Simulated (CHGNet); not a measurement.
# Zinc-blende HgS (metastable phase)

These are the machine-learned potential CHGNet-r²SCAN (trained on r²SCAN data) values and carry that method's errors.

Cell (relaxed at this level):

```
CELL_PARAMETERS angstrom
      0.00000     2.96957     2.96957
      2.96957     0.00000     2.96957
      2.96957     2.96957     0.00000
ATOMIC_POSITIONS crystal
  Hg 0.00000 0.00000 0.00000
  S  0.75000 0.75000 0.75000
```

```
Quantity                    Result
-------------------  -------------
lattice parameter a        5.939 Å
volume per atom      26.19 Å³/atom
```

Measured, for comparison: lattice constant a 5.841 Å, equilibrium volume per atom 24.91 Å³/atom (295 K, not corrected to a static lattice; as tabulated in Cardona et al. (2009), arXiv:0908.2634). Computed (rounded) less measured: lattice constant a +1.7 %, equilibrium volume per atom +5.1 %.

A machine-learned potential is trained on density-functional data: it inherits that level's misses and adds fitting errors of its own.

Note: the model gives imaginary modes for this phase (in the spectrum interpolated from a supercell); the model's elastic tensor is not positive definite here.
